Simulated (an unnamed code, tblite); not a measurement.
# VCl3: which spin state is lowest

Is the triplet the ground state of VCl3? Other spin states are computed and compared level by level.

Program: unnamed code, Gaussian basis. Level of theory: as each input shows. These are calculated values, not measurements.

Levels to be run: singlet, relaxed (GFN1-xTB, GFN2-xTB, PBE0-D4/def2-TZVP, PBE-D4/def2-TZVP, r2SCAN-D4/def2-TZVP, revPBE-D4/def2-TZVP, CAM-B3LYP-D4/def2-TZVP, PBE-QIDH/def2-TZVP, LC-ωPBE/def2-TZVP, B3LYP-D4/def2-TZVP, B2PLYP/def2-TZVP, LDA/def2-TZVP, BHLYP-D4/def2-TZVP, HF/def2-TZVP, r2SCANh-D4/def2-TZVP, B97M-V/def2-TZVP, ωB97M-V/def2-TZVP, r2SCAN0-D4/def2-TZVP, BLYP-D4/def2-TZVP, HSE06-D4/def2-TZVP, ωB97X-V/def2-TZVP, PBE+5HF/def2-TZVP, PBE+10HF/def2-TZVP, PBE+15HF/def2-TZVP, PBE+35HF/def2-TZVP, PBE+50HF/def2-TZVP, RPA/def2-TZVP); broken-symmetry singlet, at the geometry of the singlet (PBE0-D4/def2-TZVP, PBE-D4/def2-TZVP, r2SCAN-D4/def2-TZVP); the triplet's energies come from earlier runs.

## 1. The relaxed structure

The geometry is that of the triplet, from an earlier relaxation (r2SCAN-D4/def2-SVP).

4 atoms, charge 0, spin multiplicity 3.

Atoms are counted from 1 here; the program's logs count them from 0.

Bond lengths: V1–Cl2 2.152 Å, V1–Cl3 2.161 Å, V1–Cl4 2.161 Å. Angles: Cl2–V1–Cl3 123.3°, Cl2–V1–Cl4 123.3°, Cl3–V1–Cl4 113.4°.

Formally the metal is d2. No spin-orbit coupling is included.

## 2. Relaxing the singlet

The input, in.yaml:

```yaml
crystal:
  periodic: [false, false, false]
  atoms:
    - {symbol: V, position_ang: [0.055107, -0.000574, -0.000017]}
    - {symbol: Cl, position_ang: [2.207134, -0.029067, 0.012683]}
    - {symbol: Cl, position_ang: [-1.107940, 1.820916, -0.016081]}
    - {symbol: Cl, position_ang: [-1.154301, -1.791275, 0.003415]}
basis:
  gaussian: {orbitals: def2-SVP}
hamiltonian: {xc: r2scan, dispersion: d4}
scf: {omitted_lower_state_checks: [starts]}
output: {orbitals: {seedname: orbitals}}
relax: {f_tol: 0.02, max_steps: 100}
```

Launch:

```console
> dft run in.yaml --threads 2 --pin off --events-out ev --progress --plain --max-ram 4352MiB
```

Log (excerpt; [...] marks lines left out):

```text
Functional definition: r2SCAN
  name "r2SCAN"
  cite "Furness, Kaplan, Ning, Perdew & Sun, J. Phys. Chem. Lett. 11, 8208 (2020) doi:10.1021/acs.jpclett.0c02405"
  cite "Furness, Kaplan, Ning, Perdew & Sun, J. Phys. Chem. Lett. 11, 9248 (2020) doi:10.1021/acs.jpclett.0c03077"
  parent r2scan
[...]
967 factors; their error is unknown
[...]
mean field -63241.11908889 eV, -2324.0682601467 hartree, gradient 1.7e-5 eV, S^2 0.000000; 0 other end points of the search recorded, 0 dependent functions left out
[...]
reference -63241.11911833 eV, -2324.0682612285 hartree; 37, 37 occupied and 48, 48 virtual orbitals, 967 factors
[...]
mean field -63241.16738490 eV, -2324.0700349923 hartree, gradient 1.9e-5 eV, S^2 0.000000; 0 other end points of the search recorded, 0 dependent functions left out
[...]
reference -63241.16741387 eV, -2324.0700360569 hartree; 37, 37 occupied and 48, 48 virtual orbitals, 967 factors
Total energy: -63241.19932271 eV, -2324.0712086849 hartree
Atom 0 at     0.002346    -0.000021    -0.000110 Å, force     0.005403    -0.000112     0.000243 eV/Å
Atom 1 at     2.125476    -0.027605     0.012150 Å, force    -0.003796     0.000096    -0.000093 eV/Å
Atom 2 at    -1.040053     1.848330    -0.015920 Å, force    -0.000604     0.013152    -0.000146 eV/Å
Atom 3 at    -1.087769    -1.820704     0.003880 Å, force    -0.001002    -0.013136    -0.000004 eV/Å
Dipole moment:     0.000073     0.000004    -0.000078 e Å
Checks for a lower state left out: starts
```

Run time: 6.5 s. Hardware: 2 threads of AMD EPYC 9R45, shared host.

Along the way:

| step | energy from step 1 (eV) | largest force component (eV/Å) |
| --- | --- | --- |
| 1 | 0.0000 | 0.4908 |
| 2 | -0.0459 | 0.0973 |
| 3 | -0.0486 | 0.0132 |

Distances of close pairs at the start and the end, largest changes first:

| bond | before (Å) | after (Å) | change (Å) |
| --- | --- | --- | --- |
| V1–Cl3 | 2.161 | 2.122 | -0.039 |
| V1–Cl4 | 2.161 | 2.122 | -0.039 |
| V1–Cl2 | 2.152 | 2.123 | -0.029 |

## 3. Singlet, first pass, PBE0-D4/def2-SVP

start.molden holds the orbitals of an earlier run on this state, given as this run's starting guess.

The input, in.yaml:

```yaml
crystal:
  periodic: [false, false, false]
  atoms:
    - {symbol: V, position_ang: [0.002346, -0.000021, -0.000110]}
    - {symbol: Cl, position_ang: [2.125476, -0.027605, 0.012150]}
    - {symbol: Cl, position_ang: [-1.040053, 1.848330, -0.015920]}
    - {symbol: Cl, position_ang: [-1.087769, -1.820704, 0.003880]}
basis:
  gaussian: {orbitals: def2-SVP, initial_orbitals: start.molden}
hamiltonian: {xc: pbe0, dispersion: d4}
output: {orbitals: {seedname: orbitals}}
```

Launched as before.

Log (excerpt; [...] marks lines left out):

```text
Functional definition: PBE0
  name "PBE0"
  cite "Adamo & Barone, J. Chem. Phys. 110, 6158 (1999) doi:10.1063/1.478522"
  cite "Perdew, Burke & Ernzerhof, Phys. Rev. Lett. 77, 3865 (1996) doi:10.1103/PhysRevLett.77.3865"
  parent pbe
[...]
824 factors; integrals over basis functions are off by at most 4.9e-4 eV
[...]
mean field -63225.69736800 eV, -2323.5015223570 hartree, gradient 3.2e-5 eV, S^2 0.000000; 5 other end points of the search recorded, 0 dependent functions left out
reference -63225.69742767 eV, -2323.5015245499 hartree; 37, 37 occupied and 48, 48 virtual orbitals, 824 factors
Total energy: -63225.82188424 eV, -2323.5060982444 hartree
```

Wall time 1.9 s (2 threads of AMD EPYC 9R45, shared host).

Report: HOMO -7.09 eV, LUMO -3.33 eV.

## 4. Singlet, GFN1-xTB

Tight binding, by tblite at 300 K electronic temperature and without a spin-polarisation term:

```python
tblite.interface.Calculator('GFN1-xTB', numbers, positions, charge=0, uhf=0).singlepoint()
```

Energy -387.3970 eV, HOMO -11.78 eV, LUMO -11.07 eV.

## 5. Singlet, GFN2-xTB

Tight binding, by tblite at 300 K electronic temperature and without a spin-polarisation term:

```python
tblite.interface.Calculator('GFN2-xTB', numbers, positions, charge=0, uhf=0).singlepoint()
```

Energy -427.9834 eV, HOMO -10.75 eV, LUMO -10.10 eV.

## 6. Singlet, PBE0-D4/def2-TZVP

in.yaml, as its differences from that of step 3:

```diff
@@ -8,4 +8,5 @@
 basis:
-  gaussian: {orbitals: def2-SVP, initial_orbitals: start.molden}
+  gaussian: {orbitals: def2-TZVP, initial_orbitals: start.molden}
 hamiltonian: {xc: pbe0, dispersion: d4}
+scf: {omitted_lower_state_checks: [starts]}
 output: {orbitals: {seedname: orbitals}}
```

The command is unchanged.

Log (excerpt; [...] marks lines left out):

```text
Functional definition: PBE0
  name "PBE0"
  cite "Adamo & Barone, J. Chem. Phys. 110, 6158 (1999) doi:10.1063/1.478522"
  cite "Perdew, Burke & Ernzerhof, Phys. Rev. Lett. 77, 3865 (1996) doi:10.1103/PhysRevLett.77.3865"
  parent pbe
[...]
1311 factors; their error is unknown
[...]
mean field -63242.20897881 eV, -2324.1083128625 hartree, gradient 2.3e-5 eV, S^2 0.000000; 0 other end points of the search recorded, 0 dependent functions left out
reference -63242.20901221 eV, -2324.1083140897 hartree; 37, 37 occupied and 119, 119 virtual orbitals, 1311 factors
Total energy: -63242.33346877 eV, -2324.1128877842 hartree
Checks for a lower state left out: starts
```

It took 3.9 s on 2 threads of AMD EPYC 9R45, shared host; peak memory 0.61 GiB.

From the report: HOMO -7.13 eV, LUMO -3.37 eV.

## 7. Singlet, PBE-D4/def2-TZVP

in.yaml, as its differences from that of step 6:

```diff
@@ -9,3 +9,3 @@
   gaussian: {orbitals: def2-TZVP, initial_orbitals: start.molden}
-hamiltonian: {xc: pbe0, dispersion: d4}
+hamiltonian: {xc: pbe, dispersion: d4}
 scf: {omitted_lower_state_checks: [starts]}
```

Launched as before.

Log (excerpt; [...] marks lines left out):

```text
Functional definition: PBE
  name "PBE"
  cite "Perdew, Burke & Ernzerhof, Phys. Rev. Lett. 77, 3865 (1996) doi:10.1103/PhysRevLett.77.3865"
  parent pbe
[...]
1202 factors; their error is unknown
[...]
mean field -63239.38640318 eV, -2324.0045851211 hartree, gradient 2.1e-5 eV, S^2 0.000000; 0 other end points of the search recorded, 0 dependent functions left out
reference -63239.38645202 eV, -2324.0045869161 hartree; 37, 37 occupied and 119, 119 virtual orbitals, 1202 factors
Total energy: -63239.52941195 eV, -2324.0098405967 hartree
Checks for a lower state left out: starts
```

It took 1.1 s on 2 threads of AMD EPYC 9R45, shared host.

HOMO -4.87 eV, LUMO -4.65 eV.

## 8. Singlet, r2SCAN-D4/def2-TZVP

in.yaml, as its differences from that of step 7:

```diff
@@ -9,3 +9,3 @@
   gaussian: {orbitals: def2-TZVP, initial_orbitals: start.molden}
-hamiltonian: {xc: pbe, dispersion: d4}
+hamiltonian: {xc: r2scan, dispersion: d4}
 scf: {omitted_lower_state_checks: [starts]}
```

Same command.

Log (excerpt; [...] marks lines left out):

```text
Functional definition: r2SCAN
  name "r2SCAN"
  cite "Furness, Kaplan, Ning, Perdew & Sun, J. Phys. Chem. Lett. 11, 8208 (2020) doi:10.1021/acs.jpclett.0c02405"
  cite "Furness, Kaplan, Ning, Perdew & Sun, J. Phys. Chem. Lett. 11, 9248 (2020) doi:10.1021/acs.jpclett.0c03077"
  parent r2scan
[...]
1202 factors; their error is unknown
[...]
mean field -63257.42457275 eV, -2324.6674756263 hartree, gradient 1.1e-5 eV, S^2 0.000000; 0 other end points of the search recorded, 0 dependent functions left out
reference -63257.42458655 eV, -2324.6674761332 hartree; 37, 37 occupied and 119, 119 virtual orbitals, 1202 factors
Total energy: -63257.45649538 eV, -2324.6686487613 hartree
Checks for a lower state left out: starts
```

Wall time 2.5 s (2 threads of AMD EPYC 9R45, shared host).

HOMO -5.36 eV, LUMO -4.48 eV.

## 9. Singlet, revPBE-D4/def2-TZVP

in.yaml, as its differences from that of step 8:

```diff
@@ -9,3 +9,3 @@
   gaussian: {orbitals: def2-TZVP, initial_orbitals: start.molden}
-hamiltonian: {xc: r2scan, dispersion: d4}
+hamiltonian: {xc: {name: revPBE}, dispersion: d4}
 scf: {omitted_lower_state_checks: [starts]}
```

Launched as before.

Log (excerpt; [...] marks lines left out):

```text
Functional definition: revPBE
  name "revPBE"
  cite "Zhang & Yang, Phys. Rev. Lett. 80, 890 (1998) doi:10.1103/PhysRevLett.80.890"
  cite "Perdew, Burke & Ernzerhof, Phys. Rev. Lett. 77, 3865 (1996) doi:10.1103/PhysRevLett.77.3865"
[...]
1202 factors; their error is unknown
[...]
mean field -63251.11988630 eV, -2324.4357826725 hartree, gradient 2.2e-5 eV, S^2 0.000000; 0 other end points of the search recorded, 0 dependent functions left out
reference -63251.11994691 eV, -2324.4357848998 hartree; 37, 37 occupied and 119, 119 virtual orbitals, 1202 factors
Total energy: -63251.42740359 eV, -2324.4470837248 hartree
Checks for a lower state left out: starts
```

It took 1.1 s on 2 threads of AMD EPYC 9R45, shared host.

HOMO -4.83 eV, LUMO -4.56 eV.

## 10. Singlet, CAM-B3LYP-D4/def2-TZVP

in.yaml, as its differences from that of step 9:

```diff
@@ -9,3 +9,3 @@
   gaussian: {orbitals: def2-TZVP, initial_orbitals: start.molden}
-hamiltonian: {xc: {name: revPBE}, dispersion: d4}
+hamiltonian: {xc: {name: CAM-B3LYP}, dispersion: d4}
 scf: {omitted_lower_state_checks: [starts]}
```

Launched as before.

Log (excerpt; [...] marks lines left out):

```text
Functional definition: CAM-B3LYP
  name "CAM-B3LYP"
  cite "Yanai, Tew & Handy, Chem. Phys. Lett. 393, 51 (2004) doi:10.1016/j.cplett.2004.06.011"
  cite "Iikura, Tsuneda, Yanai & Hirao, J. Chem. Phys. 115, 3540 (2001) doi:10.1063/1.1383587"
  cite "Becke, Phys. Rev. A 38, 3098 (1988) doi:10.1103/PhysRevA.38.3098"
  cite "Lee, Yang & Parr, Phys. Rev. B 37, 785 (1988) doi:10.1103/PhysRevB.37.785"
[...]
1251 factors; their error is unknown
228 factors; integrals over basis functions are off by at most 5.2e-5 eV
[...]
mean field -63262.48210158 eV, -2324.8533363825 hartree, gradient 1.4e-5 eV, S^2 0.000000; 0 other end points of the search recorded, 0 dependent functions left out
reference -63262.48222972 eV, -2324.8533410918 hartree; 37, 37 occupied and 119, 119 virtual orbitals, 1251 factors
Total energy: -63262.61438277 eV, -2324.8581976267 hartree
Checks for a lower state left out: starts
```

Wall time 4.3 s (2 threads of AMD EPYC 9R45, shared host); peak memory 0.63 GiB.

HOMO -8.85 eV, LUMO -2.32 eV.

## 11. Singlet, PBE-QIDH/def2-TZVP

in.yaml, as its differences from that of step 10:

```diff
@@ -9,4 +9,3 @@
   gaussian: {orbitals: def2-TZVP, initial_orbitals: start.molden}
-hamiltonian: {xc: {name: CAM-B3LYP}, dispersion: d4}
+hamiltonian: {xc: {name: PBE-QIDH}}
 scf: {omitted_lower_state_checks: [starts]}
-output: {orbitals: {seedname: orbitals}}
```

The command is unchanged.

Log (excerpt; [...] marks lines left out):

```text
Functional definition: PBE-QIDH
  name "PBE-QIDH"
  cite "Brémond, Sancho-García, Pérez-Jiménez & Adamo, J. Chem. Phys. 141, 031101 (2014) doi:10.1063/1.4890314"
  cite "Perdew, Burke & Ernzerhof, Phys. Rev. Lett. 77, 3865 (1996) doi:10.1103/PhysRevLett.77.3865"
[...]
1019 factors; integrals over basis functions are off by at most 1.1e-3 eV
[...]
20 core orbitals not correlated: weight in the atoms' cores, before any rotation towards them, 1.000 or more for the frozen orbitals, at most 0.000 for the correlated occupied ones
reference -63221.38172681 eV, -2323.3429254687 hartree; 17, 17 occupied and 119, 119 virtual orbitals, 1019 factors
second order -29.64542812 eV of doubles, -0.00000000 eV of singles
Total energy: -63231.26353619 eV, -2323.7060752650 hartree
Checks for a lower state left out: starts
```

Wall time 3.3 s (2 threads of AMD EPYC 9R45, shared host).

 Doubts: restricted state is unstable towards broken spin symmetry.

## 12. Singlet, LC-ωPBE/def2-TZVP

in.yaml, as its differences from that of step 11:

```diff
@@ -9,3 +9,4 @@
   gaussian: {orbitals: def2-TZVP, initial_orbitals: start.molden}
-hamiltonian: {xc: {name: PBE-QIDH}}
+hamiltonian: {xc: {name: LC-wPBE}}
 scf: {omitted_lower_state_checks: [starts]}
+output: {orbitals: {seedname: orbitals}}
```

Launched as before.

Log (excerpt; [...] marks lines left out):

```text
Functional definition: LC-wPBE
  name "LC-wPBE"
  cite "Vydrov & Scuseria, J. Chem. Phys. 125, 234109 (2006) doi:10.1063/1.2409292"
  cite "Heyd & Scuseria, J. Chem. Phys. 120, 7274 (2004) doi:10.1063/1.1668634"
  cite "Ernzerhof & Perdew, J. Chem. Phys. 109, 3313 (1998) doi:10.1063/1.476928"
  cite "Perdew, Burke & Ernzerhof, Phys. Rev. Lett. 77, 3865 (1996) doi:10.1103/PhysRevLett.77.3865"
  parent pbe
[...]
1202 factors; their error is unknown
277 factors; integrals over basis functions are off by at most 6.4e-5 eV
[...]
mean field -63244.58385905 eV, -2324.1955881015 hartree, gradient 2.9e-5 eV, S^2 0.000000; 0 other end points of the search recorded, 0 dependent functions left out
reference -63244.58385906 eV, -2324.1955881018 hartree; 37, 37 occupied and 119, 119 virtual orbitals, 1202 factors
Total energy: -63244.58385906 eV, -2324.1955881018 hartree
Checks for a lower state left out: starts
```

Wall time 3.4 s (2 threads of AMD EPYC 9R45, shared host).

From the report: HOMO -10.30 eV, LUMO -1.33 eV.

## 13. Singlet, B3LYP-D4/def2-TZVP

in.yaml, as its differences from that of step 12:

```diff
@@ -9,3 +9,3 @@
   gaussian: {orbitals: def2-TZVP, initial_orbitals: start.molden}
-hamiltonian: {xc: {name: LC-wPBE}}
+hamiltonian: {xc: {name: B3LYP}, dispersion: d4}
 scf: {omitted_lower_state_checks: [starts]}
```

Launched as before.

Log (excerpt; [...] marks lines left out):

```text
Functional definition: B3LYP
  name "B3LYP"
  cite "Stephens, Devlin, Chabalowski & Frisch, J. Phys. Chem. 98, 11623 (1994) doi:10.1021/j100096a001"
  cite "Becke, Phys. Rev. A 38, 3098 (1988) doi:10.1103/PhysRevA.38.3098"
  cite "Lee, Yang & Parr, Phys. Rev. B 37, 785 (1988) doi:10.1103/PhysRevB.37.785"
  cite "Vosko, Wilk & Nusair, Can. J. Phys. 58, 1200 (1980) doi:10.1139/p80-159"
[...]
1266 factors; their error is unknown
[...]
mean field -63262.18945585 eV, -2324.8425818503 hartree, gradient 1.5e-5 eV, S^2 0.000000; 0 other end points of the search recorded, 0 dependent functions left out
reference -63262.18972066 eV, -2324.8425915821 hartree; 37, 37 occupied and 119, 119 virtual orbitals, 1266 factors
Total energy: -63262.42565029 eV, -2324.8512618359 hartree
Checks for a lower state left out: starts
```

It took 2.4 s on 2 threads of AMD EPYC 9R45, shared host.

HOMO -6.79 eV, LUMO -3.61 eV.

## 14. Singlet, B2PLYP/def2-TZVP

in.yaml, as its differences from that of step 13:

```diff
@@ -9,4 +9,3 @@
   gaussian: {orbitals: def2-TZVP, initial_orbitals: start.molden}
-hamiltonian: {xc: {name: B3LYP}, dispersion: d4}
+hamiltonian: {xc: {name: B2PLYP}}
 scf: {omitted_lower_state_checks: [starts]}
-output: {orbitals: {seedname: orbitals}}
```

Same command.

Log (excerpt; [...] marks lines left out):

```text
Functional definition: B2PLYP
  name "B2PLYP"
  cite "Grimme, J. Chem. Phys. 124, 034108 (2006) doi:10.1063/1.2148954"
  cite "Becke, Phys. Rev. A 38, 3098 (1988) doi:10.1103/PhysRevA.38.3098"
  cite "Lee, Yang & Parr, Phys. Rev. B 37, 785 (1988) doi:10.1103/PhysRevB.37.785"
[...]
1019 factors; integrals over basis functions are off by at most 1.1e-3 eV
[...]
20 core orbitals not correlated: weight in the atoms' cores, before any rotation towards them, 1.000 or more for the frozen orbitals, at most 0.000 for the correlated occupied ones
reference -63235.82379298 eV, -2323.8736616113 hartree; 17, 17 occupied and 119, 119 virtual orbitals, 1019 factors
second order -32.84860273 eV of doubles, -0.00000000 eV of singles
Total energy: -63244.69291572 eV, -2324.1995958602 hartree
Checks for a lower state left out: starts
```

Wall time 3.3 s (2 threads of AMD EPYC 9R45, shared host).

 Doubts: restricted state is unstable towards broken spin symmetry.

## 15. Singlet, LDA/def2-TZVP

in.yaml, as its differences from that of step 14:

```diff
@@ -9,3 +9,4 @@
   gaussian: {orbitals: def2-TZVP, initial_orbitals: start.molden}
-hamiltonian: {xc: {name: B2PLYP}}
+hamiltonian: {xc: lda}
 scf: {omitted_lower_state_checks: [starts]}
+output: {orbitals: {seedname: orbitals}}
```

Launched as before.

Log (excerpt; [...] marks lines left out):

```text
Functional definition: SPW92
  name "SPW92"
  cite "Dirac, Proc. Camb. Phil. Soc. 26, 376 (1930) doi:10.1017/S0305004100016108"
  cite "Slater, Phys. Rev. 81, 385 (1951) doi:10.1103/PhysRev.81.385"
  cite "Perdew & Wang, Phys. Rev. B 45, 13244 (1992) doi:10.1103/PhysRevB.45.13244"
[...]
1202 factors; their error is unknown
[...]
mean field -63081.44204524 eV, -2318.2002370255 hartree, gradient 2.5e-5 eV, S^2 0.000000; 0 other end points of the search recorded, 0 dependent functions left out
reference -63081.44209183 eV, -2318.2002387376 hartree; 37, 37 occupied and 119, 119 virtual orbitals, 1202 factors
Total energy: -63081.44209183 eV, -2318.2002387376 hartree
Checks for a lower state left out: starts
```

Run time: 0.7 s. Hardware: 2 threads of AMD EPYC 9R45, shared host.

From the report: HOMO -4.92 eV, LUMO -4.98 eV. Doubts: an empty level lies below a filled one.

## 16. Singlet, BHLYP-D4/def2-TZVP

in.yaml, as its differences from that of step 15:

```diff
@@ -9,3 +9,3 @@
   gaussian: {orbitals: def2-TZVP, initial_orbitals: start.molden}
-hamiltonian: {xc: lda}
+hamiltonian: {xc: {name: BHLYP}, dispersion: d4}
 scf: {omitted_lower_state_checks: [starts]}
```

The command is unchanged.

Log (excerpt; [...] marks lines left out):

```text
Functional definition: BHLYP
  name "BHLYP"
  cite "Becke, J. Chem. Phys. 98, 1372 (1993) doi:10.1063/1.464304"
  cite "Becke, Phys. Rev. A 38, 3098 (1988) doi:10.1103/PhysRevA.38.3098"
  cite "Lee, Yang & Parr, Phys. Rev. B 37, 785 (1988) doi:10.1103/PhysRevB.37.785"
[...]
1403 factors; their error is unknown
[...]
mean field -63259.08335849 eV, -2324.7284348779 hartree, gradient 4.0e-5 eV, S^2 0.000000; 0 other end points of the search recorded, 0 dependent functions left out
reference -63259.08353587 eV, -2324.7284413963 hartree; 37, 37 occupied and 119, 119 virtual orbitals, 1403 factors
Total energy: -63259.30893983 eV, -2324.7367248389 hartree
Checks for a lower state left out: starts
```

Wall time 4.2 s (2 threads of AMD EPYC 9R45, shared host); peak memory 0.62 GiB.

Report: HOMO -9.53 eV, LUMO -2.21 eV.

## 17. Singlet, HF/def2-TZVP

in.yaml, as its differences from that of step 16:

```diff
@@ -9,3 +9,3 @@
   gaussian: {orbitals: def2-TZVP, initial_orbitals: start.molden}
-hamiltonian: {xc: {name: BHLYP}, dispersion: d4}
+hamiltonian: {xc: hf}
 scf: {omitted_lower_state_checks: [starts]}
```

Same command.

Log (excerpt; [...] marks lines left out):

```text
Functional definition: HF
  name "HF"
  cite "Fock, Z. Phys. 61, 126 (1930) doi:10.1007/BF01340294"
  parent pbe
[...]
1575 factors; their error is unknown
[...]
mean field -63172.35447724 eV, -2321.5412072788 hartree, gradient 9.0e-6 eV, S^2 0.000000; 0 other end points of the search recorded, 0 dependent functions left out
reference -63172.35447724 eV, -2321.5412072788 hartree; 37, 37 occupied and 119, 119 virtual orbitals, 1575 factors
Total energy: -63172.35447724 eV, -2321.5412072788 hartree
Checks for a lower state left out: starts
```

Run time: 2.8 s. Hardware: 2 threads of AMD EPYC 9R45, shared host; peak memory 0.6 GiB.

HOMO -12.71 eV, LUMO 1.14 eV.

## 18. Singlet, r2SCANh-D4/def2-TZVP

in.yaml, as its differences from that of step 17:

```diff
@@ -9,3 +9,3 @@
   gaussian: {orbitals: def2-TZVP, initial_orbitals: start.molden}
-hamiltonian: {xc: hf}
+hamiltonian: {xc: {name: r2SCANh}, dispersion: d4}
 scf: {omitted_lower_state_checks: [starts]}
```

Launched as before.

Log (excerpt; [...] marks lines left out):

```text
Functional definition: r2SCANh
  name "r2SCANh"
  cite "Bursch, Neugebauer, Ehlert & Grimme, J. Chem. Phys. 156, 134105 (2022) doi:10.1063/5.0086040"
  cite "Furness, Kaplan, Ning, Perdew & Sun, J. Phys. Chem. Lett. 11, 8208 (2020) doi:10.1021/acs.jpclett.0c02405"
  cite "Furness, Kaplan, Ning, Perdew & Sun, J. Phys. Chem. Lett. 11, 9248 (2020) doi:10.1021/acs.jpclett.0c03077"
  parent r2scan
[...]
1211 factors; their error is unknown
[...]
mean field -63256.74720607 eV, -2324.6425828599 hartree, gradient 2.4e-5 eV, S^2 0.000000; 0 other end points of the search recorded, 0 dependent functions left out
reference -63256.74721818 eV, -2324.6425833048 hartree; 37, 37 occupied and 119, 119 virtual orbitals, 1211 factors
Total energy: -63256.78301776 eV, -2324.6438989151 hartree
Checks for a lower state left out: starts
```

Wall time 3 s (2 threads of AMD EPYC 9R45, shared host).

Report: HOMO -6.19 eV, LUMO -3.98 eV.

(Continued in part 2 of 2.)
